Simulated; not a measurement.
Cuprite Ag2O, treated with r²SCAN+rVV10 (PAW).

Run with plane-wave cutoff 560 eV, 8×8×8 k mesh, Fermi–Dirac smearing 0.01 eV, no spin polarisation, scalar-relativistic PAW data made under PBE.

Energies at three volumes about the minimum:

| V (Å³/atom) | E − E_lowest (meV/atom) |
|---|---|
| 17.270 | 2.02 |
| 17.622 | 0.00 |
| 17.974 | 1.86 |

**Question.** Fit a parabola by hand: where is the minimum, what lattice constant follows, and what is the bulk modulus?

**Answer.** Slopes: (0.00 − 2.02)/(17.622 − 17.270) = -5.739 and (1.86 − 0.00)/(17.974 − 17.622) = 5.284 meV/Å³. Curvature E″ = 2 × (5.284 − (-5.739))/(17.974 − 17.270) = 31.315 meV/Å⁶. From the middle of the first interval, the slope vanishes at V0 = 17.4460 − (-5.739)/31.315 = 17.629 Å³/atom. B = V0 E″ = 17.629 × 31.315 meV/Å³ × 0.1602 GPa per meV/Å³ = 88.4 GPa. With 6 atoms in the cube, a = (6 × 17.629)^(1/3) = 4.729 Å. The full Birch–Murnaghan fit to all volumes gives V0 = 17.622 Å³/atom and B0 = 88.3 GPa.

Measured, for comparison: lattice constant a 4.745 Å (15 K, zero-point motion not removed; as tabulated in Gupta et al. (2014), arXiv:1311.4701).

The program is a quantum-chemistry and plane-wave code.
